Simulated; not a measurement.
# H2S: test of scalar relativity from a Python script

A script is to give a test of scalar relativity; the system is H2S. SMILES: S.

All numbers are computed with an electronic-structure code through its Python package. The levels of theory stand in the script.

**What is known from experiment.**

For the gas, Raman spectroscopy puts the symmetric stretch ν₁ at 2602 cm⁻¹ at room temperature, in a natural fluid inclusion that also holds CH₄, CO₂ and N₂ [3]. Infrared absorption of H₂S diluted in SF₆ has its characteristic peak at 2625 cm⁻¹ [2]. The first is assigned to ν₁ but lies roughly 10 cm⁻¹ below the value of the isolated molecule, as expected for a dense gas mixture. The second is a maximum within the rotational structure, not a band origin, and does not separate the symmetric from the antisymmetric stretch.

In ice at 10 K, H₂S formed from SO₂ and H atoms absorbs at 2559 cm⁻¹ [1]. A small band at 1860 cm⁻¹ in the deuterium experiment is assigned to the D–S stretch of solid D₂S [1]. Both belong to molecules with neighbours, which lower the stretching frequency, so the gas values suit a free-molecule calculation better. Harmonic S–H frequencies should be expected roughly 4% above the measured fundamentals.

Photofragment excitation of jet-cooled H₂S in argon gives a single rovibronic line, 0₀₀–1₁₀ (upper–lower), at 71877.7 cm⁻¹, and a feature dominated by 1₁₀–0₀₀ at 71916.5 cm⁻¹ [4]. The rotationless band origin lies between them. These lines test energy differences between specific levels, not a vertical excitation energy.

Sources

[1] "Chemical pathways of SO2 with hydrogen atoms on interstellar ice analogues" (2024, arXiv:2411.09129)
[2] "Electrochemical and Infrared Absorption Spectroscopy Detection of SF6 Decomposition Products" (2017, doi:10.3390/s17112627)
[3] "Phase transitions in natural C-O-H-N-S fluid inclusions - implications for gas mixtures and the behavior of solid H2S at low temperatures" (2021, doi:10.1038/s41467-021-27269-6)
[4] "Rotational and nuclear-spin level dependent photodissociation dynamics of H2S" (2021, doi:10.1038/s41467-021-24782-6)

The runs below aren't set against these values.

### Step 1. The system

Bond lengths: S1–H2 1.326 Å, S1–H3 1.326 Å. Angles: H2–S1–H3 92.5°.

The script holds or builds the structure itself.

### Step 2. The code

File x2c_h2s.py:

```python
import dft as az
import numpy as np

GEOMETRY = """
S     0.48899   -0.27698    0.24068
H     0.09772    0.98730    0.16113
H    -0.58671   -0.71033   -0.40181
"""

system = az.Crystal.molecule()
for line in GEOMETRY.strip().splitlines():
    symbol, *xyz = line.split()
    system = system.atom(symbol, [float(v) for v in xyz])

setup = system.calculation().functional("B3LYP").forces()
sets = {"none": "cc-pVTZ", "scalar": "cc-pVTZ-DK"}
found = {kind: setup.basis(gaussian=basis).pseudopotentials(relativity=kind).run(threads=1).report for kind, basis in sets.items()}
for kind, each in found.items():
    dipole = 4.803205 * np.linalg.norm(each["charge_distribution"]["dipole_moment_e_ang"])
    print(f"{kind:7s} E = {each['free_energy_ev']:.4f} eV  dipole {dipole:.3f} D  largest force component {np.abs(each['forces_ev_ang']).max():.4f} eV/A")
print(f"relativity lowers the total energy by {found['none']['free_energy_ev'] - found['scalar']['free_energy_ev']:.3f} eV")
```

### Step 3. Launch

Started as:

```bash
$ python x2c_h2s.py
```

Standard output:

```text
none    E = -10869.0628 eV  dipole 1.092 D  largest force component 0.5476 eV/A
scalar  E = -10898.7163 eV  dipole 1.074 D  largest force component 0.5548 eV/A
relativity lowers the total energy by 29.654 eV
```

Wall time 1.3 s (1 thread of Arm Neoverse V2, shared host); peak memory 0.17 GiB.

### Step 4. The engine's runs

One row for each of the 2 runs:

```csv
run,basis,relativity,energy (eV),SCF cycles,CPU time (s)
1,cc-pVTZ,none,-10869.0628,12,0.46
2,cc-pVTZ-DK,scalar,-10898.7163,12,0.48
```

### Step 5. What came out

```
                                 quantity      value
relativistic lowering of the total energy  29.654 eV
                            runs compared          2
```

In words: The total moves by -29.7 eV, nearly all in the cores, and the dipole from 1.09 to 1.07 D. Reading the output:
- The geometry is a force-field or estimated start, not a minimum of this method. The basis set changes with the Hamiltonian (a set recontracted for scalar relativity), and most of the change in the total lies in the cores.
- b3lyp holds the VWN-RPA fit, as in Gaussian; the form of ORCA and Turbomole is b3lyp5.
